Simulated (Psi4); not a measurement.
# CAM-B3LYP/def2-TZVP run of CH4O (methanol)

What is the energy change on altering one bond length of CH4O (methanol) at CAM-B3LYP/def2-TZVP? 

The calculation is run with Psi4 1.11.

**The experiment to reproduce.**

From NIST CCCBDB, for the gas: dipole moment 1.7 D.

The runs below are set against these values where they give the same quantity.

### 1 The system as given

CH4O: 6 atoms, total charge 0, spin state singlet. SMILES: `CO`. The coordinates come from a PBE0-D4/def2-TZVP relaxation.

Bond lengths: C1–O2 1.409 Å, C1–H3 1.090 Å, C1–H4 1.097 Å, C1–H5 1.097 Å, O2–H6 0.959 Å. Angles: C1–O2–H6 108.5°, O2–C1–H3 107.0°, O2–C1–H4 112.4°, O2–C1–H5 112.4°, H3–C1–H4 108.1°, H3–C1–H5 108.1°, H4–C1–H5 108.6°.

### 2 Energy and gradient at CAM-B3LYP/def2-TZVP

File calc.py:

```python
import psi4

psi4.set_memory('1600 MB')
psi4.set_num_threads(1)
psi4.set_output_file('ch4o.out', False)

geom = psi4.geometry("""
C     -0.16705179    -0.39192920    -0.52099749
O     -0.31180481     0.59809832     1.94660688
H     -1.63404618    -1.83001078    -0.68200216
H      1.66069132    -1.29181678    -0.90555676
H     -0.51532831     1.04766416    -1.97174024
H      0.96772875     1.86799427     2.13368977
units bohr
symmetry c1
no_reorient
no_com
""")

psi4.set_options({
    'basis': 'def2-TZVP',
    'puream': True,
    'e_convergence': 1e-09,
    'd_convergence': 1e-08,
    'scf_type': 'pk',
    'dft_radial_points': 99,
    'dft_spherical_points': 590,
})

e_tot, wfn = psi4.gradient("cam-b3lyp", return_wfn=True)
print('gradient / Eh bohr^-1')
print(e_tot.np.round(6))
print(f'energy = {wfn.energy():.10f} Eh')
```

Started as:

```console
python calc.py
```

ch4o.out:

```text
[...]
  Running in c1 symmetry.
[...]
  Nuclear repulsion =   40.458002640286594
[...]
  Multiplicity = 1
[...]
  Nalpha       = 9
  Nbeta        = 9
[...]
    Number of basis functions: 86
[...]
   @RKS iter   1:  -115.55292868922147   -3.69527e-01   7.45071e-03 ADIIS/DIIS
[...]
   @RKS iter  10:  -115.72171142391380   -3.32534e-12   4.29247e-09 DIIS
[...]
    Orbital Energies [Eh]
    ---------------------
    Doubly Occupied:
       1A    -19.196344     2A    -10.284996     3A     -1.104369
       4A     -0.762390     5A     -0.582478     6A     -0.512783
       7A     -0.497547     8A     -0.405035     9A     -0.345747
[...]
  @RKS Final Energy:  -115.72171142391380
   => Energetics <=
    Nuclear Repulsion Energy =             40.4580026402865940
    One-Electron Energy =                -237.3066708185664879
    Two-Electron Energy =                  92.3667656497990777
    DFT Exchange-Correlation Energy =     -11.2398088954329918
    Empirical Dispersion Energy =           0.0000000000000000
    VV10 Nonlocal Energy =                  0.0000000000000000
    Total Energy =                       -115.7217114239138027
[...]
 Multipole Moments:
 ------------------------------------------------------------------------------------
     Multipole            Electronic (a.u.)      Nuclear  (a.u.)        Total (a.u.)
 ------------------------------------------------------------------------------------
 L = 1.  Multiply by 2.5417464519 to convert [e a0] to [Debye]
 Dipole X            :          3.4722802           -3.0177036            0.4545766
 Dipole Y            :         -2.0158556            2.2270422            0.2111867
 Dipole Z            :        -11.4811479           11.0212607           -0.4598872
 Magnitude           :                                                    0.6802469
[...]
  -Total Gradient:
     Atom            X                  Y                   Z
    ------   -----------------  -----------------  -----------------
       1        0.000732418342     0.002623773644     0.004256749128
       2       -0.000152298567    -0.000553409596    -0.000943564634
       3       -0.000918611912    -0.000907082838    -0.000090112422
       4        0.001159576377    -0.000769222280    -0.000638418700
       5       -0.000238968909     0.000735160170    -0.001320948816
       6       -0.000581881489    -0.001129103171    -0.001263945431
[...]
```

The script printed:

```text
gradient / Eh bohr^-1
[[ 7.320e-04  2.624e-03  4.257e-03]
 [-1.520e-04 -5.530e-04 -9.440e-04]
 [-9.190e-04 -9.070e-04 -9.000e-05]
 [ 1.160e-03 -7.690e-04 -6.380e-04]
 [-2.390e-04  7.350e-04 -1.321e-03]
 [-5.820e-04 -1.129e-03 -1.264e-03]]
energy = -115.7217114239 Eh
```

Run time: 13 s. Hardware: 1 thread of AMD EPYC 9B45 (Zen 5), shared host; peak memory 0.77 GiB.

### 3 The distorted shape, same level

File run.py:

```python
import numpy as np
from ase.calculators.psi4 import Psi4
from ase import Atoms

atoms = Atoms(['C', 'O', 'H', 'H', 'H', 'H'], positions=[
    [-0.291520, -0.408990, -0.305399],
    [-0.368120, 0.114910, 1.000401],
    [-1.067820, -1.169990, -0.390599],
    [0.675680, -0.885190, -0.508899],
    [-0.475820, 0.352810, -1.073099],
    [0.512100, 0.988500, 1.129100],
])
calc = Psi4(atoms=atoms, method='cam-b3lyp', basis='def2-TZVP', memory='1600MB', num_threads=1, charge=0, multiplicity=1, label='ch4o')
calc.psi4.set_options({'puream': True, 'e_convergence': 1e-09, 'd_convergence': 1e-08, 'scf_type': 'pk', 'dft_radial_points': 99, 'dft_spherical_points': 590})
atoms.calc = calc

forces = atoms.get_forces()
print(f'energy: {atoms.get_potential_energy():.6f} eV')
print('forces / eV A^-1')
print(np.round(forces, 5))
```

Started as:

```console
python run.py
```

ch4o.dat:

```text
[...]
  Running in c1 symmetry.
[...]
  Nuclear repulsion =   39.232308465703966
[...]
  Multiplicity = 1
[...]
  Nalpha       = 9
  Nbeta        = 9
[...]
    Number of basis functions: 86
[...]
   @RKS iter   1:  -115.48291327113509   -4.39246e-01   7.60874e-03 ADIIS/DIIS
[...]
   @RKS iter  11:  -115.67833617234812   -2.89901e-12   2.49315e-09 DIIS
[...]
    Orbital Energies [Eh]
    ---------------------
    Doubly Occupied:
       1A    -19.214097     2A    -10.282899     3A     -1.069092
       4A     -0.742940     5A     -0.550241     6A     -0.509179
       7A     -0.490039     8A     -0.393177     9A     -0.338619
[...]
  @RKS Final Energy:  -115.67833617234812
   => Energetics <=
    Nuclear Repulsion Energy =             39.2323084657039658
    One-Electron Energy =                -235.0247348314240980
    Two-Electron Energy =                  91.2727104630694157
    DFT Exchange-Correlation Energy =     -11.1586202696974119
    Empirical Dispersion Energy =           0.0000000000000000
    VV10 Nonlocal Energy =                  0.0000000000000000
    Total Energy =                       -115.6783361723481249
[...]
 Multipole Moments:
 ------------------------------------------------------------------------------------
     Multipole            Electronic (a.u.)      Nuclear  (a.u.)        Total (a.u.)
 ------------------------------------------------------------------------------------
 L = 1.  Multiply by 2.5417464519 to convert [e a0] to [Debye]
 Dipole X            :         -0.3183843            0.8070977            0.4887134
 Dipole Y            :          0.4699787           -0.2244229            0.2455558
 Dipole Z            :          1.6789026           -2.1325911           -0.4536885
 Magnitude           :                                                    0.7106136
[...]
  -Total Gradient:
     Atom            X                  Y                   Z
    ------   -----------------  -----------------  -----------------
       1       -0.005314627538    -0.002729681433     0.004813218498
       2       -0.079086189185    -0.080698010878    -0.016465866518
       3        0.000507205277    -0.000444944210    -0.001986179701
       4        0.001605569289    -0.000359229110     0.000019433955
       5       -0.000070312716     0.001429968334    -0.000798153937
       6        0.082359221020     0.082803309324     0.014418873891
[...]
```

The script printed:

```text
energy: -3147.767860 eV
forces / eV A^-1
[[ 2.73290e-01  1.40370e-01 -2.47510e-01]
 [ 4.06678e+00  4.14966e+00  8.46710e-01]
 [-2.60800e-02  2.28800e-02  1.02130e-01]
 [-8.25600e-02  1.84700e-02 -1.00000e-03]
 [ 3.62000e-03 -7.35300e-02  4.10400e-02]
 [-4.23508e+00 -4.25792e+00 -7.41450e-01]]
```

Wall time 13 s (1 thread of AMD EPYC 9B45 (Zen 5), shared host); peak memory 0.78 GiB.

### 4 What came out

At CAM-B3LYP/def2-TZVP:

| quantity | value |
| --- | --- |
| first shape: total energy | -115.72171 Eh |
| first shape: dipole moment | 1.73 D |
| first shape: HOMO energy | -9.41 eV |
| first shape: LUMO energy | 1.84 eV |
| first shape: HOMO–LUMO gap | 11.25 eV |
| first shape: largest force on an atom | 0.260 eV/Å |
| distorted shape: total energy | -115.67834 Eh |
| distorted shape: dipole moment | 1.81 D |
| distorted shape: HOMO energy | -9.21 eV |
| distorted shape: LUMO energy | 0.49 eV |
| distorted shape: HOMO–LUMO gap | 9.71 eV |
| distorted shape: largest force on an atom | 6.051 eV/Å |
| energy change with the O2–H6 bond stretched from 0.959 to 1.247 Å | 1.180 eV |

**Reading.** With the O2–H6 bond stretched from 0.959 to 1.247 Å the energy rises by 1.18 eV (27 kcal/mol). The first shape isn't relaxed at this level, so the change isn't measured from a minimum. The largest force (first shape) is 0.26 eV/Å: the shape isn't a stationary point for this species at this level. Experiment gives 1.70 D for the dipole moment (NIST CCCBDB), so the computed value is 0.03 D (1.7 %) too high.
